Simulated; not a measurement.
# AlBH₂ (singlet): correlated methods under varied settings at scale of all distances = 0.872

What do other methods and options give for AlBH₂ (singlet) at this geometry, and how long do they take?

Computed with an electronic-structure code, Gaussian basis. Level: the settings change from run to run.

10 further runs of the same task are left out: 6 that didn't finish, 4 set aside as unsound or not needed.

## Step 1: The system

The geometry derives from a PBE0/def2-TZVP stationary point (not a proven minimum). All distances are scaled together.

4 atoms, charge 0, spin multiplicity 1.

Atoms are counted from 1 here; the program's logs count them from 0.

Bond lengths: B1–Al2 1.954 Å, B1–H3 1.052 Å, B1–H4 1.052 Å. Angles: Al2–B1–H3 123.6°, Al2–B1–H4 123.6°, H3–B1–H4 112.9°.

## Step 2: MP2 on RHF/6-31G

Input file in.yaml:

```yaml
crystal:
  periodic: [false, false, false]
  atoms:
    - {symbol: B, position_ang: [0.000000, 0.000000, 1.294733]}
    - {symbol: Al, position_ang: [0.000000, 0.000000, -0.658940]}
    - {symbol: H, position_ang: [0.000000, 0.876343, 1.876039]}
    - {symbol: H, position_ang: [0.000000, -0.876343, 1.876039]}
basis:
  gaussian: {orbitals: 6-31G}
magnetization: {spin_polarized: false}
correlation: {method: mp2, electrons: valence}
scf: {lower_state_search: off}
```

Started as:

```console
> dft run in.yaml --threads 1 --pin off --events-out ev --progress --plain --max-ram 2393MiB
```

Output:

```text
Functional definition: HF
  name "HF"
  cite "Fock, Z. Phys. 61, 126 (1930) doi:10.1007/BF01340294"
  parent pbe
  exchange = exact_x
  correlation = 0
these checks for a lower state are left out or cut short: stability, starts, cluster_reference, orbital_swaps, neighbouring_geometries, increment
328 factors; integrals over basis functions are off by at most 1.8e-4 eV
mean field evaluation 1: about -7281.3732 eV, gradient 9.7e0 eV
mean field evaluation 2: about -7281.3716 eV, gradient 9.7e0 eV
mean field evaluation 4: about -7281.8321 eV, gradient 5.1e-1 eV
mean field evaluation 8: about -7281.8335 eV, gradient 2.1e-4 eV
mean field -7281.83348863 eV, -267.6024449030 hartree, gradient 2.4e-6 eV, S^2 0.000000; 0 other end points of the search recorded, 0 dependent functions left out
6 core orbitals not correlated: weight in the atoms' cores, before any rotation towards them, 1.000 or more for the frozen orbitals, at most 0.000 for the correlated occupied ones
reference -7281.83348863 eV, -267.6024449030 hartree; 4, 4 occupied and 16, 16 virtual orbitals, 328 factors
second order -1.98020648 eV of doubles, -0.00000000 eV of singles
Total energy: -7283.81369511 eV, -267.6752161490 hartree
Checks for a lower state left out: stability, starts, cluster_reference, orbital_swaps, neighbouring_geometries, increment
```

Wall time 0.18 s (1 thread of Intel Xeon Platinum 8375C at 2.90GHz, shared host).

## Step 3: CASCI(2,4)/6-31G

in.yaml: that of step 2 with these lines changed.

```diff
@@ -9,4 +9,3 @@
   gaussian: {orbitals: 6-31G}
-magnetization: {spin_polarized: false}
-correlation: {method: mp2, electrons: valence}
-scf: {lower_state_search: off}
+correlation: {active_space: {window: {electrons: 2, orbitals: 4}, fixed_orbitals: true}}
+output: {forces: true}
```

Launched as before.

Output:

```text
Functional definition: HF
  name "HF"
  cite "Fock, Z. Phys. 61, 126 (1930) doi:10.1007/BF01340294"
  parent pbe
  exchange = exact_x
  correlation = 0
328 factors; integrals over basis functions are off by at most 1.8e-4 eV
mean field evaluation 1: about -7281.3732 eV, gradient 9.7e0 eV
mean field evaluation 2: about -7281.3716 eV, gradient 9.7e0 eV
mean field evaluation 4: about -7281.8321 eV, gradient 5.1e-1 eV
mean field evaluation 8: about -7281.8335 eV, gradient 2.1e-4 eV
mean field evaluation 16: about -7279.4729 eV, gradient 1.6e0 eV
mean field -7281.83348863 eV, -267.6024449030 hartree, gradient 2.4e-6 eV, S^2 0.000000; 2 other end points of the search recorded, 0 dependent functions left out
reference -7281.83348863 eV, -267.6024449030 hartree; 10, 10 occupied and 16, 16 virtual orbitals, 328 factors
state -7282.03197279 eV, -267.6097390616 hartree
the calculation of the forces begins
Total energy: -7282.03197279 eV, -267.6097390616 hartree
Atom 0 at     0.000000     0.000000     1.294733 Å, force    -0.000000     0.000000    -1.639146 eV/Å
Atom 1 at     0.000000     0.000000    -0.658940 Å, force     0.000000     0.000000    -3.995073 eV/Å
Atom 2 at     0.000000     0.876343     1.876039 Å, force     0.000000     4.366396     2.817109 eV/Å
Atom 3 at     0.000000    -0.876343     1.876039 Å, force     0.000000    -4.366396     2.817109 eV/Å
Dipole moment:    -0.000000     0.000000     0.403287 e Å
```

It took 0.27 s on 1 thread of Intel Xeon Platinum 8375C at 2.90GHz, shared host.

From the report: 6 determinants; active occupations 1.94, 0.04, 0.03, 0.00.

## Step 4: CASSCF(10,6)/6-31G

in.yaml: that of step 3 with these lines changed.

```diff
@@ -9,3 +9,3 @@
   gaussian: {orbitals: 6-31G}
-correlation: {active_space: {window: {electrons: 2, orbitals: 4}, fixed_orbitals: true}}
+correlation: {active_space: {window: {electrons: 10, orbitals: 6}}}
 output: {forces: true}
```

Launched as before.

Output:

```text
Functional definition: HF
  name "HF"
  cite "Fock, Z. Phys. 61, 126 (1930) doi:10.1007/BF01340294"
  parent pbe
  exchange = exact_x
  correlation = 0
328 factors; integrals over basis functions are off by at most 1.8e-4 eV
mean field evaluation 1: about -7281.3732 eV, gradient 9.7e0 eV
mean field evaluation 2: about -7281.3716 eV, gradient 9.7e0 eV
mean field evaluation 4: about -7281.8321 eV, gradient 5.1e-1 eV
mean field evaluation 8: about -7281.8335 eV, gradient 2.1e-4 eV
mean field evaluation 16: about -7279.4729 eV, gradient 1.6e0 eV
mean field -7281.83348863 eV, -267.6024449030 hartree, gradient 2.4e-6 eV, S^2 0.000000; 2 other end points of the search recorded, 0 dependent functions left out
reference -7281.83348863 eV, -267.6024449030 hartree; 10, 10 occupied and 16, 16 virtual orbitals, 328 factors
state -7282.18612934 eV, -267.6154042101 hartree
the calculation of the forces begins
Total energy: -7282.18612934 eV, -267.6154042101 hartree
Atom 0 at     0.000000     0.000000     1.294733 Å, force     0.000000     0.000000    -1.465777 eV/Å
Atom 1 at     0.000000     0.000000    -0.658940 Å, force    -0.000000    -0.000000    -4.137562 eV/Å
Atom 2 at     0.000000     0.876343     1.876039 Å, force    -0.000000     4.382076     2.801670 eV/Å
Atom 3 at     0.000000    -0.876343     1.876039 Å, force     0.000000    -4.382076     2.801670 eV/Å
Dipole moment:     0.000000     0.000000     0.391673 e Å
```

It took 1.3 s on 1 thread of Intel Xeon Platinum 8375C at 2.90GHz, shared host.

From the report: 36 determinants; active occupations 2.00, 2.00, 2.00, 2.00, 1.93, 0.07.

## Step 5: CCSDT(Q) on UHF/6-31G

in.yaml: that of step 4 with these lines changed.

```diff
@@ -9,3 +9,4 @@
   gaussian: {orbitals: 6-31G}
-correlation: {active_space: {window: {electrons: 10, orbitals: 6}}}
-output: {forces: true}
+magnetization: {spin_polarized: true, initial_magnetization: 0}
+correlation: {method: ccsdt_q, electrons: outside_noble_gas}
+accuracy: high
```

The command is unchanged.

Output:

```text
Functional definition: HF
  name "HF"
  cite "Fock, Z. Phys. 61, 126 (1930) doi:10.1007/BF01340294"
  parent pbe
  exchange = exact_x
  correlation = 0
599 factors; integrals over basis functions are off by at most 3.7e-9 eV
mean field evaluation 1: about -7281.3733 eV, gradient 6.9e0 eV
mean field evaluation 2: about -7281.3717 eV, gradient 6.9e0 eV
mean field evaluation 4: about -7281.8322 eV, gradient 3.6e-1 eV
mean field evaluation 8: about -7281.8335 eV, gradient 2.7e-4 eV
mean field evaluation 16: about -7281.8544 eV, gradient 1.6e-1 eV
mean field evaluation 32: about -7279.6301 eV, gradient 1.3e1 eV
mean field evaluation 64: about -7281.3733 eV, gradient 6.9e0 eV
mean field evaluation 96: about -7281.9730 eV, gradient 1.1e0 eV
mean field evaluation 128: about -7282.1512 eV, gradient 2.3e-1 eV
mean field evaluation 160: about -7281.9938 eV, gradient 5.5e-1 eV
mean field evaluation 192: about -7280.1634 eV, gradient 8.5e-1 eV
mean field evaluation 224: about -7281.7524 eV, gradient 1.7e-2 eV
mean field evaluation 256: about -7277.8266 eV, gradient 1.0e-1 eV
mean field evaluation 288: about -7281.7524 eV, gradient 1.4e-2 eV
mean field evaluation 320: about -7279.3388 eV, gradient 1.6e-1 eV
mean field evaluation 352: about -7281.6768 eV, gradient 1.6e0 eV
mean field evaluation 384: about -7280.3010 eV, gradient 6.3e-4 eV
mean field evaluation 416: about -7277.8033 eV, gradient 4.5e0 eV
mean field evaluation 448: about -7279.3391 eV, gradient 1.1e-2 eV
mean field -7282.15759155 eV, -267.6143554657 hartree, gradient 1.9e-8 eV, S^2 0.790621; 16 other end points of the search recorded, 0 dependent functions left out
determinant -7282.15759155 eV, -267.6143554657 hartree, with singles and doubles -7284.61044191 eV, -267.7044960539 hartree
determinant -7281.75243360 eV, -267.5994661858 hartree, with singles and doubles -7284.40933037 eV, -267.6971053411 hartree
determinant -7280.30102234 eV, -267.5461278058 hartree, with singles and doubles -7282.88918868 eV, -267.6412411644 hartree
determinant -7279.33909831 eV, -267.5107777495 hartree, with singles and doubles -7281.89898778 eV, -267.6048519523 hartree
determinant -7282.15759155 eV, -267.6143554657 hartree, with singles and doubles -7284.61184412 eV, -267.7045475841 hartree
determinant -7281.75243360 eV, -267.5994661858 hartree, with singles and doubles -7284.44793186 eV, -267.6985239198 hartree
determinant -7281.83354275 eV, -267.6024468918 hartree, with singles and doubles -7284.54660854 eV, -267.7021502208 hartree
determinant -7279.24891453 eV, -267.5074635570 hartree, with singles and doubles -7282.67790632 eV, -267.6334766809 hartree
6 core orbitals not correlated: weight in the atoms' cores, before any rotation towards them, 1.000 or more for the frozen orbitals, at most 0.000 for the correlated occupied ones
reference -7282.15759155 eV, -267.6143554657 hartree; 4, 4 occupied and 16, 16 virtual orbitals, 599 factors
second order -1.78839377 eV of doubles, -0.00000000 eV of singles
cycle   1  -2.19724400 eV  change   -4.1e-1 eV  update   6.8e-2
cycle   2  -2.46252422 eV  change   -2.7e-1 eV  update   3.7e-2
cycle   3  -2.50949220 eV  change   -4.7e-2 eV  update   1.9e-2
cycle   4  -2.51932317 eV  change   -9.8e-3 eV  update   1.2e-2
cycle   5  -2.52424390 eV  change   -4.9e-3 eV  update   7.6e-3
cycle   6  -2.52767684 eV  change   -3.4e-3 eV  update   6.6e-3
cycle   7  -2.52982715 eV  change   -2.2e-3 eV  update   6.3e-3
cycle   8  -2.53083271 eV  change   -1.0e-3 eV  update   6.2e-3
cycle   9  -2.53148618 eV  change   -6.5e-4 eV  update   6.2e-3
cycle  10  -2.53141547 eV  change    7.1e-5 eV  update   6.2e-3
cycle  11  -2.53120235 eV  change    2.1e-4 eV  update   6.2e-3
cycle  12  -2.52897407 eV  change    2.2e-3 eV  update   6.2e-3
cycle  13  -2.51180313 eV  change    1.7e-2 eV  update   6.1e-3
cycle  14  -2.51329976 eV  change   -1.5e-3 eV  update   6.0e-3
cycle  15  -2.47223821 eV  change    4.1e-2 eV  update   5.8e-3
cycle  16  -2.46680410 eV  change    5.4e-3 eV  update   1.4e-2
cycle  17  -2.46268249 eV  change    4.1e-3 eV  update   1.8e-2
cycle  18  -2.44369993 eV  change    1.9e-2 eV  update   1.0e-2
cycle  19  -2.45101296 eV  change   -7.3e-3 eV  update   2.0e-2
cycle  20  -2.45466176 eV  change   -3.6e-3 eV  update   2.7e-2
cycle  21  -2.45670238 eV  change   -2.0e-3 eV  update   5.0e-3
cycle  22  -2.43921759 eV  change    1.7e-2 eV  update   2.2e-3
cycle  23  -2.44080729 eV  change   -1.6e-3 eV  update   9.7e-3
cycle  24  -2.44728076 eV  change   -6.5e-3 eV  update   2.2e-3
cycle  25  -2.44986401 eV  change   -2.6e-3 eV  update   2.4e-3
cycle  26  -2.44786208 eV  change    2.0e-3 eV  update   1.5e-3
cycle  27  -2.44736010 eV  change    5.0e-4 eV  update   7.7e-4
cycle  28  -2.44711990 eV  change    2.4e-4 eV  update   1.1e-4
cycle  29  -2.44735374 eV  change   -2.3e-4 eV  update   2.9e-4
cycle  30  -2.44736901 eV  change   -1.5e-5 eV  update   3.7e-5
cycle  31  -2.44735863 eV  change    1.0e-5 eV  update   1.2e-5
cycle  32  -2.44735190 eV  change    6.7e-6 eV  update   1.3e-5
cycle  33  -2.44734817 eV  change    3.7e-6 eV  update   5.2e-6
cycle  34  -2.44734727 eV  change    9.0e-7 eV  update   9.2e-7
cycle  35  -2.44734666 eV  change    6.1e-7 eV  update   6.5e-7
cycle  36  -2.44734706 eV  change   -3.9e-7 eV  update   2.4e-7
cycle  37  -2.44734710 eV  change   -4.5e-8 eV  update   1.8e-7
cycle  38  -2.44734703 eV  change    6.7e-8 eV  update   1.3e-7
cycle  39  -2.44734668 eV  change    3.6e-7 eV  update   1.0e-7
cycle  40  -2.44734651 eV  change    1.7e-7 eV  update   5.0e-8
cycle  41  -2.44734647 eV  change    3.5e-8 eV  update   3.4e-8
cycle  42  -2.44734648 eV  change   -6.1e-9 eV  update   1.6e-8
cycle  43  -2.44734648 eV  change   -2.1e-9 eV  update   8.8e-9
cycle  44  -2.44734647 eV  change    7.6e-9 eV  update   4.4e-9
cycle  45  -2.44734647 eV  change    6.6e-9 eV  update   3.0e-9
cycle  46  -2.44734646 eV  change    3.3e-9 eV  update   1.8e-9
cycle  47  -2.44734646 eV  change   -1.1e-9 eV  update   1.2e-9
cycle  48  -2.44734646 eV  change  -2.7e-10 eV  update  6.6e-10
perturbative correction -0.00535318 eV, -0.0001967259 hartree
Total energy: -7284.61029120 eV, -267.7044905153 hartree
```

Wall time 6 s (1 thread of Intel Xeon Platinum 8375C at 2.90GHz, shared host).

From the report: ⟨S²⟩ of the determinant 0.791 (pure singlet: 0.00); correlation -2.4527 eV; T1 0.171; largest double amplitude 0.26. The determinant is far from a pure spin state, so its energy mixes those of several spin states (harmless only where they are near-degenerate, as at dissociation).

## Step 6: CISD/6-31G

in.yaml: that of step 5 with these lines changed.

```diff
@@ -8,5 +8,3 @@
 basis:
-  gaussian: {orbitals: 6-31G}
-magnetization: {spin_polarized: true, initial_magnetization: 0}
-correlation: {method: ccsdt_q, electrons: outside_noble_gas}
-accuracy: high
+  gaussian: {orbitals: 6-31G, fitting: {mean_field: def2-universal-jkfit}}
+correlation: {active_space: {ras: {orbitals: [4, 0, 16], electrons: 8, max_holes: 2, max_particles: 2}, fixed_orbitals: true}}
```

Launched as before.

Output:

```text
Functional definition: HF
  name "HF"
  cite "Fock, Z. Phys. 61, 126 (1930) doi:10.1007/BF01340294"
  parent pbe
  exchange = exact_x
  correlation = 0
239 factors; integrals over basis functions are off by at most 2.4e-2 eV
mean field evaluation 1: about -7281.3716 eV, gradient 9.7e0 eV
mean field evaluation 2: about -7281.7954 eV, gradient 2.4e0 eV
mean field evaluation 4: about -7281.8334 eV, gradient 9.9e-2 eV
mean field evaluation 8: about -7279.2486 eV, gradient 1.5e-1 eV
mean field -7281.83353957 eV, -267.6024467750 hartree, gradient 4.0e-7 eV, S^2 0.000000; 2 other end points of the search recorded, 0 dependent functions left out
reference -7281.83353957 eV, -267.6024467750 hartree; 10, 10 occupied and 16, 16 virtual orbitals, 239 factors
state -7284.38547230 eV, -267.6962285731 hartree
Total energy: -7284.38547230 eV, -267.6962285731 hartree
```

It took 0.6 s on 1 thread of Intel Xeon Platinum 8375C at 2.90GHz, shared host.

From the report: 1,805 determinants.

## Step 7: NEVPT2(10,7)/6-31G

Input file in.yaml:

```yaml
crystal:
  periodic: [false, false, false]
  atoms:
    - {symbol: B, position_ang: [0.000000, 0.000000, 1.294733]}
    - {symbol: Al, position_ang: [0.000000, 0.000000, -0.658940]}
    - {symbol: H, position_ang: [0.000000, 0.876343, 1.876039]}
    - {symbol: H, position_ang: [0.000000, -0.876343, 1.876039]}
basis:
  gaussian: {orbitals: 6-31G}
hamiltonian: {pseudopotentials: {relativity: scalar}}
correlation: {method: sc_nevpt2, electrons: all, active_space: {window: {electrons: 10, orbitals: 7}, states: [{multiplicity: 1, weights: [1, 0.5]}, {multiplicity: 3, weights: [1]}]}}
```

The command is unchanged.

Output:

```text
Functional definition: HF
  name "HF"
  cite "Fock, Z. Phys. 61, 126 (1930) doi:10.1007/BF01340294"
  parent pbe
  exchange = exact_x
  correlation = 0
556 factors; integrals over basis functions are off by at most 1.8e-7 eV
mean field evaluation 1: about -7292.3454 eV, gradient 9.7e0 eV
mean field evaluation 2: about -7292.3437 eV, gradient 9.7e0 eV
mean field evaluation 4: about -7292.8042 eV, gradient 5.1e-1 eV
mean field evaluation 8: about -7292.8054 eV, gradient 3.1e-4 eV
mean field evaluation 16: about -7290.4405 eV, gradient 1.6e0 eV
mean field -7292.80541708 eV, -268.0056558366 hartree, gradient 3.7e-6 eV, S^2 0.000000; 2 other end points of the search recorded, 0 dependent functions left out; unrestricted orbitals would lower it
reference -7292.80541708 eV, -268.0056558366 hartree; 10, 10 occupied and 16, 16 virtual orbitals, 556 factors
state -7293.28214189 eV, -268.0231751503 hartree
state -7292.27994097 eV, -267.9863449460 hartree
state -7293.28214189 eV, -268.0231751503 hartree; corrected -7294.77395878 eV, -268.0779984099 hartree
state -7292.27994097 eV, -267.9863449460 hartree; corrected -7294.09501577 eV, -268.0530477145 hartree
state -7293.38791697 eV, -268.0270623127 hartree
state -7293.38791697 eV, -268.0270623127 hartree; corrected -7295.04654276 eV, -268.0880156864 hartree
state -7293.17958869 eV, -268.0194063895 hartree
state -7292.43246673 eV, -267.9919501642 hartree
state -7293.17958869 eV, -268.0194063895 hartree; corrected -7294.60904164 eV, -268.0719378168 hartree
state -7292.43246673 eV, -267.9919501642 hartree; corrected -7293.87656813 eV, -268.0450199117 hartree
state -7293.37127629 eV, -268.0264507789 hartree
state -7293.37127629 eV, -268.0264507789 hartree; corrected -7294.83283168 eV, -268.0801619488 hartree
state -7293.28214189 eV, -268.0231751503 hartree; corrected -7294.77395878 eV, -268.0779984099 hartree
state -7292.27994097 eV, -267.9863449460 hartree; corrected -7294.09501577 eV, -268.0530477145 hartree
state -7293.38791697 eV, -268.0270623127 hartree; corrected -7295.04654276 eV, -268.0880156864 hartree
1 active orbitals were swapped for others, from the solution at -7293.10683934 eV, -268.0167329002 hartree to that at -7293.12401174 eV, -268.0173639744 hartree; typed "places" are swapped only where nearly empty or full, and so, without "given_window_search", are "orbital_numbers", "shells" and a window whose orbitals a file names under [Active]
WARN: 1 active orbitals are nearly empty or full. The corrections depend on them more than the energy does, and are more stable in an active space without them
Total energy: -7294.74720377 eV, -268.0770151814 hartree
Relativity: scalar
```

Run time: 3.8 s. Hardware: 1 thread of Intel Xeon Platinum 8375C at 2.90GHz, shared host.

From the report: 261 determinants; active occupations (of the averaged states) 2.00, 2.00, 2.00, 1.97, 1.36, 0.63, 0.03. The report marks this result as in doubt.

## Step 8: CISD/cc-pVDZ

Input file in.yaml:

```yaml
crystal:
  periodic: [false, false, false]
  atoms:
    - {symbol: B, position_ang: [0.000000, 0.000000, 1.294733]}
    - {symbol: Al, position_ang: [0.000000, 0.000000, -0.658940]}
    - {symbol: H, position_ang: [0.000000, 0.876343, 1.876039]}
    - {symbol: H, position_ang: [0.000000, -0.876343, 1.876039]}
basis:
  gaussian: {orbitals: cc-pVDZ}
correlation: {active_space: {ras: {orbitals: [4, 0, 32], electrons: 8, max_holes: 2, max_particles: 2}, fixed_orbitals: true}}
output: {forces: true}
```

Same command.

Output:

```text
Functional definition: HF
  name "HF"
  cite "Fock, Z. Phys. 61, 126 (1930) doi:10.1007/BF01340294"
  parent pbe
  exchange = exact_x
  correlation = 0
399 factors; integrals over basis functions are off by at most 7.0e-4 eV
mean field evaluation 1: about -7275.8526 eV, gradient 2.6e1 eV
mean field evaluation 2: about -7275.8538 eV, gradient 2.6e1 eV
mean field evaluation 4: about -7279.8488 eV, gradient 3.0e0 eV
mean field evaluation 8: about -7280.0142 eV, gradient 4.6e-2 eV
mean field evaluation 16: about -7281.3971 eV, gradient 3.5e0 eV
mean field evaluation 32: about -7282.6752 eV, gradient 1.6e-6 eV
mean field -7282.67515714 eV, -267.6333756503 hartree, gradient 1.6e-6 eV, S^2 0.000000; 3 other end points of the search recorded, 0 dependent functions left out
reference -7282.67515714 eV, -267.6333756503 hartree; 10, 10 occupied and 32, 32 virtual orbitals, 399 factors
state -7286.74341404 eV, -267.7828813340 hartree
the calculation of the forces begins
Total energy: -7286.74341404 eV, -267.7828813340 hartree
Atom 0 at     0.000000     0.000000     1.294733 Å, force    -0.000000    -0.000000    -2.424370 eV/Å
Atom 1 at     0.000000     0.000000    -0.658940 Å, force     0.000000     0.000000    -3.932976 eV/Å
Atom 2 at     0.000000     0.876343     1.876039 Å, force    -0.000000     4.848859     3.178673 eV/Å
Atom 3 at     0.000000    -0.876343     1.876039 Å, force     0.000000    -4.848859     3.178673 eV/Å
Dipole moment:     0.000000    -0.000000     0.331430 e Å
```

Wall time 1.6 s (1 thread of Intel Xeon Platinum 8375C at 2.90GHz, shared host).

From the report: 6,489 determinants.

(Part 1 of 2 ends here.)
